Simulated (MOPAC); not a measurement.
A run for MOPAC: AM1 on CHN (SMILES C#N).

```
AM1 1SCF PRECISE CHARGE=0 THREADS=1
CHN

C      0.31092880 1     1.14180635 1     3.10604099 1
N      0.20450529 1     0.51457408 1     2.15693987 1
H      0.41038558 1     1.72779514 1     3.99264252 1
```

It printed:

```
*******************************************************************************
 **                                                                           **
 **                              MOPAC v23.2.5                                **
 **                                                                           **
 *******************************************************************************
 ** MOPAC's Digital Object Identifier: https://doi.org/10.5281/zenodo.6511958 **
 **                                                                           **
 ** Please cite the open-source release paper for use of this MOPAC version:  **
 ** J. E. Moussa and J. J. P. Stewart (2026)                                  **
 ** MOPAC: An open-source semiempirical molecular orbital program             **
 ** J. Open Source Softw., 11(119), 8025, https://doi.org/10.21105/joss.08025 **
 *******************************************************************************

                              AM1 CALCULATION RESULTS

 *******************************************************************************
 *  AM1        - The AM1 Hamiltonian to be used
 *
 *
 *
 *                 CHARGE ON SYSTEM = 0
 *
 *
 *
 *  PRECISE    - TIGHTER CRITERIA TO BE USED
 *  1SCF       - DO 1 SCF AND THEN STOP
 *  THREADS=1  - MULTI-THREADING NOT USED
 *  T=         - A TIME OF 172800.0 SECONDS REQUESTED
 *  DUMP=N     - RESTART FILE WRITTEN EVERY 7200.0 SECONDS REQUESTED
 *******************************************************************************
AM1 1SCF PRECISE CHARGE=0 THREADS=1
 CHN

   ATOM   CHEMICAL          X               Y               Z
  NUMBER   SYMBOL      (ANGSTROMS)     (ANGSTROMS)     (ANGSTROMS)

     1       C          0.31092880  *   1.14180635  *   3.10604099  *
     2       N          0.20450529  *   0.51457408  *   2.15693987  *
     3       H          0.41038558  *   1.72779514  *   3.99264252  *



          CARTESIAN COORDINATES

    NO.       ATOM           X           Y           Z

     1         C          0.3109      1.1418      3.1060
     2         N          0.2045      0.5146      2.1569
     3         H          0.4104      1.7278      3.9926

  H: (AM1): M.J.S. DEWAR ET AL, J. AM. CHEM. SOC. 107 3902-3909 (1985)
  C: (AM1): M.J.S. DEWAR ET AL, J. AM. CHEM. SOC. 107 3902-3909 (1985)
  N: (AM1): M.J.S. DEWAR ET AL, J. AM. CHEM. SOC. 107 3902-3909 (1985)

           Empirical Formula: C H N  =     3 atoms



      MOLECULAR POINT GROUP   :   C*v


      RHF CALCULATION, NO. OF DOUBLY OCCUPIED LEVELS = 5


 -------------------------------------------------------------------------------
 AM1 1SCF PRECISE CHARGE=0 THREADS=1
 CHN



     1SCF WAS SPECIFIED, SO BFGS WAS NOT USED
     SCF FIELD WAS ACHIEVED


                              AM1 CALCULATION
                                                       MOPAC v23.2.5 Linux




          FINAL HEAT OF FORMATION =         31.52099 KCAL/MOL =     131.88381 KJ/MOL


          COSMO AREA              =         60.95 SQUARE ANGSTROMS
          COSMO VOLUME            =         43.10 CUBIC ANGSTROMS

          IONIZATION POTENTIAL    =         13.873069 EV
          HOMO LUMO ENERGIES (EV) =        -13.873  1.834
          NO. OF FILLED LEVELS    =          5
          MOLECULAR WEIGHT        =         27.0256         POINT GROUP:  C*v

          MOLECULAR DIMENSIONS (Angstroms)

            Atom       Atom       Distance
            H     3    N     2     2.21000
            C     1    N     2     0.00003
            H     3    C     1     0.00000


          SCF CALCULATIONS        =          1





   ATOM   CHEMICAL          X               Y               Z
  NUMBER   SYMBOL      (ANGSTROMS)     (ANGSTROMS)     (ANGSTROMS)

     1       C          0.31092880  *   1.14180635  *   3.10604099  *
     2       N          0.20450529  *   0.51457408  *   2.15693987  *
     3       H          0.41038558  *   1.72779514  *   3.99264252  *

                             CARTESIAN COORDINATES

   1    C        0.310928800     1.141806350     3.106040990
   2    N        0.204505290     0.514574080     2.156939870
   3    H        0.410385580     1.727795140     3.992642520


           Empirical Formula: C H N  =     3 atoms



      MOLECULAR POINT GROUP   :   C*v


                  EIGENVALUES
 -37.01820 -21.32728 -13.93684 -13.87307 -13.87307   1.83380   1.83380   3.08079
   6.45837


              NET ATOMIC CHARGES AND DIPOLE CONTRIBUTIONS

  ATOM NO.   TYPE          CHARGE      No. of ELECS.   s-Pop       p-Pop
    1          C          -0.188260        4.1883     1.31475     2.87351
    2          N          -0.046822        5.0468     1.81432     3.23250
    3          H           0.235082        0.7649     0.76492
 DIPOLE           X         Y         Z       TOTAL
 POINT-CHG.     0.136     0.803     1.215     1.462
 HYBRID         0.082     0.485     0.734     0.883
 SUM            0.219     1.288     1.948     2.346


          ATOMIC ORBITAL ELECTRON POPULATIONS

     Atom    s        px        py        pz
    1  C   1.31475   0.95011   0.95708   0.96633
    2  N   1.81432   1.05081   1.07488   1.10681
    3  H   0.76492

 **********************
 *                    *
 * JOB ENDED NORMALLY *
 *                    *
 **********************




 == MOPAC DONE ==
```

The run finished.

Cost: about 0.020 core-seconds (a rough figure).
